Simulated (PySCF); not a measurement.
**Butanenitrile (C₄H₇N): geometry, NMR shifts, spin-spin couplings, electronic excitations and core binding energies**

Wanted: the NMR shifts, spin-spin couplings, electronic excitations and core binding energies of Butanenitrile (C₄H₇N) (`CCCC#N`), by calculation.

Programs: PySCF 2.14.0, with density-fitted response routines of our own. Each step states its level of theory. These are calculated values for one molecule in the gas phase, unless marked as measured. Atoms are numbered from 0 throughout.

**1. The starting structure**

12 atoms, charge 0, multiplicity 1; geometry from: MMFF94s. The atoms were then displaced at random by about 0.03 Å, so the start is not that level's minimum.

Bonds of the start (Å): C0–C1 1.43, C1–C2 1.51, C2–C3 1.63, C3–N4 1.06, C0–H5 1.06, C0–H6 1.15, C0–H7 1.15, C1–H8 1.04, C1–H9 1.13, C2–H10 1.12, C2–H11 1.05.

**2. Geometry optimisation at PBE0-D3(BJ)/def2-SVP**

The job: settings as JSON, then the geometry in Å.

```
{"job": {"xc": "PBE0", "basis": "def2-SVP", "d3": "d3bj", "grid": 1, "shake": 0.03, "kind": "geom"}, "charge": 0, "multiplicity": 1}
C     -1.504310    -0.419740     0.016400
C     -0.090890    -0.576490     0.193470
C      0.662400     0.699750    -0.118450
C      2.261690     0.490190     0.089300
N      3.290670     0.288940     0.219670
H     -2.127600    -1.250000     0.211430
H     -1.909400     0.432930     0.673890
H     -1.740030    -0.031540    -1.042030
H      0.254300    -1.359760    -0.398610
H      0.101160    -0.900300     1.260080
H      0.361370     1.507670     0.592530
H      0.556100     1.035600    -1.102550
```

Run with:

```console
> OMP_NUM_THREADS=1 python probes_run.py task.json out
```

One launch serves the whole session: the jobs run in the order shown.

**Question.** This job is followed by: GIAO PBE0/pcSseg-1 NMR shielding, non-relativistic, gas phase; B3LYP/pcJ-1 indirect spin-spin coupling, non-relativistic, gas phase; TDDFT wB97X-D/def2-SVPD, vertical, gas phase, core orbitals frozen in the response; GIAO wB97X-D/pcSseg-2 NMR shielding, non-relativistic, gas phase; delta-SCF UKS SCAN, pcX-2 on the ionised atom, pcseg-1 elsewhere, spin-free X2C. What will the session give for the following? point group; rotational constants (main isotopes); 13C shifts against TMS (PBE0/pcSseg-1); 1H shifts against TMS (PBE0/pcSseg-1, means over atoms taken as alike); 15N shifts against NH3 (PBE0/pcSseg-1); surface potential, 1st and 99th percentile; largest coupling of the table (B3LYP/pcJ-1); lowest singlet (wB97X-D/def2-SVPD); brightest single state of those computed; lowest triplet; vertical ionisation energy (ΔSCF); C1s binding energies, SCAN/pcX-2; N1s binding energies, SCAN/pcX-2; range of the shift of N4.

The runs gave:

| quantity | value |
| --- | --- |
| point group | Cs |
| rotational constants (main isotopes) | 23.97, 2.26, 2.15 GHz |
| 13C shifts against TMS (PBE0/pcSseg-1) | 124.2, 23.6, 20.1, 15.8 ppm |
| 1H shifts against TMS (PBE0/pcSseg-1, means over atoms taken as alike) | 1.86, 1.54, 0.99 ppm |
| 15N shifts against NH3 (PBE0/pcSseg-1) | 303.3 ppm |
| measured, and computed on the same scale | C2 δ 19.3, 20.1; C1 δ 19.0, 23.6; C0 δ 13.3, 15.8; H10 δ 2.34, 1.86; H8 δ 1.70, 1.54; H5 δ 1.08, 0.99 ppm |
| surface potential, 1st and 99th percentile | -1.87 V and 1.24 V |
| largest coupling of the table (B3LYP/pcJ-1) | 1J(C,H) C2–H10, 138.1 Hz |
| lowest singlet (wB97X-D/def2-SVPD) | 7.72 eV (161 nm), f = 0.000 |
| brightest single state of those computed | state 10, 10.17 eV, f = 0.076 |
| lowest triplet | 6.41 eV |
| vertical ionisation energy (ΔSCF) | 11.74 eV |
| C1s binding energies, SCAN/pcX-2 | C2 292.33, C3 292.29, C1 291.43, C0 291.20 eV |
| N1s binding energies, SCAN/pcX-2 | N4 405.03 eV |
| range of the shift of N4 | 296.9 to 303.3 ppm |

**Reading.** The start was shaken at random, so part of the energy gained undoes that. Relaxing lowered the energy by 1.580 eV in 9 steps; the close pair that moved most is C2–C3, from 1.626 to 1.458 Å. No frequency check was run at this level, so the end point may be a saddle. C3 (nitrile carbon) lies farthest downfield among carbon, at 124.2 ppm; C≡N carbons fall here, among the sp2 signals but without a proton. At PBE0/pcSseg-1: Shielding is most anisotropic at N4 (span 507 ppm, paramagnetic term -377 ppm). Against the measured 13C shifts the unscaled results are off by 2.6 ppm on average (signed mean +2.6, 3 signals). 3 measured 1H shifts can be compared: mean absolute error 0.24 ppm, mean signed error -0.24 ppm. Vibration, temperature and solvent are missing from the calculation, and it holds one conformer, so part of the miss against the measured shifts is not the functional's. Couplings across rotatable bonds belong to this one conformer; where others are populated, the observed values are averages, and the simulated multiplets take (2 J gauche + J anti)/3 across rotating chain bonds. The lowest singlet, at 7.72 eV, is HOMO−1→LUMO+3 0.28, HOMO→LUMO+2 0.17 and is dark; of the 10 states computed, the strongest absorption comes from state 10 at 10.17 eV (the last computed, so partners may be missing). The lowest triplet lies 1.31 eV below the lowest singlet (triplets in Tamm-Dancoff, singlets in full TDDFT). The dipole moment, 4.31 D, compares with 4.07 D measured (one conformer here). The polarisability is 6 % below the measured 8.40 Å³. C2 (sp3 CH2 α to a nitrile) binds its C1s electron 1.12 eV more tightly than C0 (methyl carbon). In ppm, N4 moves most: its shift spreads over 6.4 ppm, from 296.9 (wB97X-D/pcSseg-2) to 303.3 (PBE0/pcSseg-1). Most of that comes from the computed reference, not from the atom's own shielding.

**Sources of the measured values.**

From Pretsch, Buehlmann, Badertscher, Structure Determination of Organic Compounds, 4th ed. (2009), for a solution: 13C shift of C2 against TMS 19.3 ppm; 13C shift of C1 against TMS 19 ppm; 13C shift of C0 against TMS 13.3 ppm; 1H shift of H10, H11 against TMS 2.34 ppm; 1H shift of H8, H9 against TMS 1.7 ppm; 1H shift of H5, H6, H7 against TMS 1.08 ppm.

NIST CCCBDB Release 22 (SRD 101), experimental dipoles reports, for the gas: dipole moment 4.07 D.

From NIST CCCBDB Release 22 (SRD 101), experimental polarizabilities, for the gas: polarisability 8.4 Å³.

Time and hardware: 6 timed runs behind this (inputs of 12 atoms) took 11 to 88 s of wall time each (median 34 s), on one thread of Arm Neoverse V1. For example: PBE0/pcSseg-1 NMR shielding, 11 s; B3LYP/pcJ-1 indirect spin-spin coupling, 20 s; PBE0-D3(BJ)/def2-SVP geometry optimisation, 32 s; wB97X-D/pcSseg-2 NMR shielding, 36 s; TDDFT wB97X-D/def2-SVPD, 88 s. Each time covers all that its run computed. The hosts were shared, so the times are rough.
